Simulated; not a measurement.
System: zinc-blende ZnTe. Method: PBE+SOC (plane waves, PAW).

Run with plane-wave cutoff 520 eV, 10×10×10 k mesh, Fermi–Dirac smearing 0.01 eV, PAW data made under PBE.

The direct gap at Γ against volume; x = 100 ln(V/29.533 Å³). One gap is withheld.

```csv
V (Å³/atom),x,gap (eV)
27.761,-6.19,?
28.351,-4.08,0.983
28.942,-2.02,0.887
29.533,0.00,0.796
30.123,1.98,0.708
30.714,3.92,0.623
31.305,5.83,0.543
```

Q: Fit a straight line to the rows shown, give the volume deformation potential and predict the withheld gap.

A: Means of the 6 rows: x̄ = 0.938, ȳ = 0.7567 eV. Σ(x − x̄)(y − ȳ) = -3.0527 and Σ(x − x̄)² = 68.720, so the slope is -0.0444 eV per unit of x, and dE_g/d ln V = -4.4 eV. At x = -6.19: 0.7567 + (-0.0444) × (-6.19 − (0.938)) = 1.073 eV. The run gives 1.082 eV, 0.009 eV above the line, as the curve bends the same way over all rows.

Measured, for comparison: band gap 2.43 eV (zero-point renormalisation of 40 meV (experimental, the table's column) added back here, direct; inputs from Miglio et al. (2020), arXiv:2011.12765). Computed (rounded) less measured: band gap -1.63 eV.

The program is a first-principles code.
